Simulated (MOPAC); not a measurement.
Input for MOPAC: PM6 on H2O (SMILES O), a point of a bond scan (R = 0.963 Å).

```
PM6 1SCF PRECISE CHARGE=0 THREADS=1
H2O

O     -0.00055017 1     0.11688585 1     0.00000000 1
H     -0.76280643 1    -0.47114422 1     0.00000000 1
H      0.76720777 1    -0.46394262 1     0.00000000 1
```

Output:

```
*******************************************************************************
 **                                                                           **
 **                              MOPAC v23.2.5                                **
 **                                                                           **
 *******************************************************************************
 ** MOPAC's Digital Object Identifier: https://doi.org/10.5281/zenodo.6511958 **
 **                                                                           **
 ** Please cite the open-source release paper for use of this MOPAC version:  **
 ** J. E. Moussa and J. J. P. Stewart (2026)                                  **
 ** MOPAC: An open-source semiempirical molecular orbital program             **
 ** J. Open Source Softw., 11(119), 8025, https://doi.org/10.21105/joss.08025 **
 *******************************************************************************

                              PM6 CALCULATION RESULTS

 *******************************************************************************
 *  PM6        - The PM6 Hamiltonian to be used
 *
 *
 *
 *                 CHARGE ON SYSTEM = 0
 *
 *
 *
 *  PRECISE    - TIGHTER CRITERIA TO BE USED
 *  1SCF       - DO 1 SCF AND THEN STOP
 *  THREADS=1  - MULTI-THREADING NOT USED
 *  T=         - A TIME OF 172800.0 SECONDS REQUESTED
 *  DUMP=N     - RESTART FILE WRITTEN EVERY 7200.0 SECONDS REQUESTED
 *******************************************************************************
PM6 1SCF PRECISE CHARGE=0 THREADS=1
 H2O

   ATOM   CHEMICAL          X               Y               Z
  NUMBER   SYMBOL      (ANGSTROMS)     (ANGSTROMS)     (ANGSTROMS)

     1       O         -0.00055017  *   0.11688585  *   0.00000000  *
     2       H         -0.76280643  *  -0.47114422  *   0.00000000  *
     3       H          0.76720777  *  -0.46394262  *   0.00000000  *



          CARTESIAN COORDINATES

    NO.       ATOM           X           Y           Z

     1         O         -0.0006      0.1169      0.0000
     2         H         -0.7628     -0.4711      0.0000
     3         H          0.7672     -0.4639      0.0000

 General Reference for PM6:
 "Optimization of Parameters for Semiempirical Methods V: Modification of NDDO Approximations
 and Application to 70 Elements", J. J. P. Stewart, J. Mol. Mod., 13, 1173-1213 (2007)
 URL: https://link.springer.com/article/10.1007/s00894-007-0233-4

           Empirical Formula: H2 O  =     3 atoms



      MOLECULAR POINT GROUP   :   C2v


      RHF CALCULATION, NO. OF DOUBLY OCCUPIED LEVELS = 4


 -------------------------------------------------------------------------------
 PM6 1SCF PRECISE CHARGE=0 THREADS=1
 H2O



     1SCF WAS SPECIFIED, SO BFGS WAS NOT USED
     SCF FIELD WAS ACHIEVED


                              PM6 CALCULATION
                                                       MOPAC v23.2.5 Linux




          FINAL HEAT OF FORMATION =        -54.21092 KCAL/MOL =    -226.81849 KJ/MOL


          COSMO AREA              =         42.47 SQUARE ANGSTROMS
          COSMO VOLUME            =         25.23 CUBIC ANGSTROMS

          IONIZATION POTENTIAL    =         11.810984 EV
          HOMO LUMO ENERGIES (EV) =        -11.811  3.989
          NO. OF FILLED LEVELS    =          4
          MOLECULAR WEIGHT        =         18.0152         POINT GROUP:  C2v

          MOLECULAR DIMENSIONS (Angstroms)

            Atom       Atom       Distance
            H     3    H     2     1.53003
            H     2    O     1     0.58444
            O     1    H     2     0.00000


          SCF CALCULATIONS        =          1





   ATOM   CHEMICAL          X               Y               Z
  NUMBER   SYMBOL      (ANGSTROMS)     (ANGSTROMS)     (ANGSTROMS)

     1       O         -0.00055017  *   0.11688585  *   0.00000000  *
     2       H         -0.76280643  *  -0.47114422  *   0.00000000  *
     3       H          0.76720777  *  -0.46394262  *   0.00000000  *

                             CARTESIAN COORDINATES

   1    O       -0.000550170     0.116885850     0.000000000
   2    H       -0.762806430    -0.471144220     0.000000000
   3    H        0.767207770    -0.463942620     0.000000000


           Empirical Formula: H2 O  =     3 atoms



      MOLECULAR POINT GROUP   :   C2v


                  EIGENVALUES
 -30.20262 -18.67820 -14.21271 -11.81098   3.98856   5.88087


              NET ATOMIC CHARGES AND DIPOLE CONTRIBUTIONS

  ATOM NO.   TYPE          CHARGE      No. of ELECS.   s-Pop       p-Pop
    1          O          -0.612485        6.6125     1.77831     4.83417
    2          H           0.306242        0.6938     0.69376
    3          H           0.306242        0.6938     0.69376
 DIPOLE           X         Y         Z       TOTAL
 POINT-CHG.     0.008    -1.719     0.000     1.719
 HYBRID         0.002    -0.398     0.000     0.398
 SUM            0.010    -2.117     0.000     2.117


          ATOMIC ORBITAL ELECTRON POPULATIONS

     Atom    s        px        py        pz
    1  O   1.77831   1.32523   1.50895   2.00000
    2  H   0.69376
    3  H   0.69376

 **********************
 *                    *
 * JOB ENDED NORMALLY *
 *                    *
 **********************




 == MOPAC DONE ==
```

The run finished.

Cost: around 0.03 core-seconds (rough).
